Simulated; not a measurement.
In the unnamed program at the PBEsol level (PAW), LiBr in the rock salt structure (Fm-3m) relaxes to a = 5.411 Å. Li has 6 nearest neighbours from 2.71 Å (octahedral); Br has 6 nearest neighbours from 2.71 Å (octahedral). Its formation energy from the elements is -1.56 eV/atom, with no fitted shifts.

The Kohn–Sham gap is 4.98 eV (smallest direct gap 4.99 eV). The valence maximum lies on the K–Γ line, 78 % of the way from K and the conduction minimum at Γ. The screened hybrid HSE06 puts the gap at 6.39 eV. Gap from PBEsol with spin–orbit coupling: 4.81 eV. Electrons at the band edge weigh 0.34 mₑ (isotropic). The hole mass is 0.44, 1.6, 9.2 mₑ (principal values).

The bulk modulus is 28.8 GPa. The relaxed-ion elastic constants in GPa are C11 = 52.5, C12 = 17.0, C44 = 19.8. The elastic constants imply a Debye temperature near 278 K. Perturbation theory gives ε∞ = 3.56. Born charges are Li +1.22, Br -1.22 e.

Measured, for comparison: gap (eV) 7.60 [temperature not stated; as given in arXiv:2211.14644] against 4.98 (4.81 with spin–orbit coupling); HSE06 6.39; a (Å) 5.459 [0 K or low temperature; as given in Klaus Doll, Hermann Stoll, Physical review. B, Condensed matter (1998), arXiv:cond-mat/9801031] against 5.411; B₀ (GPa) 26.3 [0 K or low temperature; 4 K; as given in Klaus Doll, Hermann Stoll, Physical review. B, Condensed matter (1998), arXiv:cond-mat/9801031] against 28.8. The calculation is for a static lattice.

The cell was relaxed with PBEsol under the symmetry of its start. The references are the lowest solids computed at this level, not always the standard phases. Spin–orbit coupling is left out wherever it is not named.

Potentials: the later of the program's two PAW sets.
